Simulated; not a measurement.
Tetradymite Bi2Te3: PBE at its full settings (plane-wave cutoff 520 eV, 10×10×10 k mesh, Fermi–Dirac smearing 0.01 eV, scalar-relativistic PAW data made under PBE) and at cheaper ones, in a cell of 5 atoms with Γ-centred meshes.

| level and setting | equilibrium lattice constant a (Å) | c axis length (Å) | bulk modulus B0 (GPa) |
|---|---|---|---|
| PBE | 4.448 | 32.058 | 10.9 |
| PBE (Γ point alone) | 5.517 | 17.418 | 44.6 |
| PBE (2×2×2 k mesh) | (withheld) | (withheld) | (withheld) |
| PBE (4×4×4 k mesh) | 4.446 | 32.142 | 10.5 |
| PBE (6×6×6 k mesh) | 4.446 | 31.959 | 11.9 |
| PBE (Fermi-Dirac smearing of 0.3 eV) | 4.474 | 31.307 | 15.2 |

### Question
Estimate the withheld entries.

### Answer

- PBE (2×2×2 k mesh), equilibrium lattice constant a (Å): 4.857
- PBE (2×2×2 k mesh), c axis length (Å): 23.675
- PBE (2×2×2 k mesh), bulk modulus B0 (GPa): 48.1

Largest shifts from the full settings: lattice constant a +24 % (PBE (Γ point alone)), against a difference of +1.41 % of the full result from the reference 4.386 Å (measured, temperature not stated, no zero-point or thermal correction; as tabulated in Luo et al. (2012), arXiv:1308.1523); lattice parameter c -46 % (PBE (Γ point alone)), against a difference of +5.12 % of the full result from the reference 30.497 Å (measured, temperature not stated, not corrected to a static lattice; as tabulated in Luo et al. (2012), arXiv:1308.1523); bulk modulus +341 % (PBE (2×2×2 k mesh)), against a difference of -71 % of the full result from the reference 37 GPa (measured, temperature not stated, not corrected to a static lattice, our sources range from 32.5 to 39.5; as tabulated in Toher et al. (2017), arXiv:1611.05714).

The full settings aren't shown to be converged themselves.

Caveats: for a layered or molecular solid the relaxed cell lies over 5 % above the published volume, where the minimum can be shallow (PBE, PBE (4×4×4 k mesh), PBE (6×6×6 k mesh), PBE (Fermi-Dirac smearing of 0.3 eV)); the cell comes from a level without a dispersion term, which matters for the spacing of layers, chains or molecules (PBE, PBE (Γ point alone), PBE (2×2×2 k mesh), PBE (4×4×4 k mesh), PBE (6×6×6 k mesh), PBE (Fermi-Dirac smearing of 0.3 eV)). The program's density-functional and Hartree–Fock values are scalar-relativistic unless marked +SOC, with PAW data made under PBE.

Run with cheap settings on purpose, which may leave them unconverged: PBE (2×2×2 k mesh), PBE (4×4×4 k mesh), PBE (6×6×6 k mesh), PBE (Fermi-Dirac smearing of 0.3 eV), PBE (Γ point alone).
